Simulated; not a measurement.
CrAuS2 (R-3m)

These are results of DFT PBE, scalar-relativistic, plane waves, PAW, not measurements.

Plane waves to 420 eV, a k mesh through Γ of 12×12×12 on the computed 4-atom cell and Gaussian smearing (0.02 eV); collinear spin from starting moments 2.93 0 0 0 μB.

The structure is relaxed at this level of theory with its symmetry kept. Whether it is the stable form of this composition wasn't checked.

```yaml
crystal:
  lattice:
    - [1.77674, 1.02580, 7.12155]
    - [-1.77674, 1.02580, 7.12155]
    - [0.00000, -2.05160, 7.12155]
  atoms:
    - { symbol: Cr, position: [0.33289, 0.33289, 0.33289] }
    - { symbol: S, position: [0.94121, 0.94121, 0.94121] }
    - { symbol: S, position: [0.72457, 0.72457, 0.72457] }
    - { symbol: Au, position: [0.83289, 0.83289, 0.83289] }
```

```
Space group                                                                                                                                 : R-3m (No. 166)
Volume per atom                                                                                                                             : 19.47 Å³
Formation energy from the elements' standard states (uncorrected)                                                                           : -0.526 eV/atom
Kohn–Sham band gap                                                                                                                          : 0.65 eV, indirect from (0.349, 0.349, 0.495) to Γ
Löwdin character of the top 1 eV of the valence band                                                                                        : Cr 3d 56 %, S 3p 27 %, Au 5d 10 %
Löwdin character of the lowest 1 eV of the conduction band                                                                                  : Cr 3d 65 %, S 3p 15 %, unprojected 7 % (semilocal functionals without a Hubbard U place empty 3d levels too low)
Electron masses at the edge by Cartesian direction of the standard setting (m_e; degenerate bands sorted by energy; no spin-orbit coupling) : x: 1.9; y: 1.9; z: 0.14
Hole masses at the edge by Cartesian direction of the standard setting (m_e; degenerate bands sorted by energy; no spin-orbit coupling)     : x: 2.0; y: 1.2; z: 0.53
Bader charges (e)                                                                                                                           : Cr (1 in the cell) 1.30, S (2 in the cell) -0.73, Au (1 in the cell) 0.16
Total moment                                                                                                                                : 3.00 μB per cell
Site moments (μB; atoms counted from 1 over the whole cell)                                                                                 : Cr (atom 1) 2.66
```

Spin-orbit coupling is left out, which matters for the bands of heavy elements.

Only this magnetic start was tried.

Timing: 5 of the runs behind this needed 5.2 s to 2.7 min of wall time each (median 25 s), on 1 to 10 threads of Intel Xeon Platinum 8259CL (Skylake/Cascade Lake) or Intel Xeon Platinum 8375C (Ice Lake), where recorded. Launch command of the longest: `dft run input.yaml --threads 1 --pin off --max-ram 2560MiB --backend cpu --events-out ev --progress --plain --runs-dir out`. Some hosts were shared, and the program was a development build.
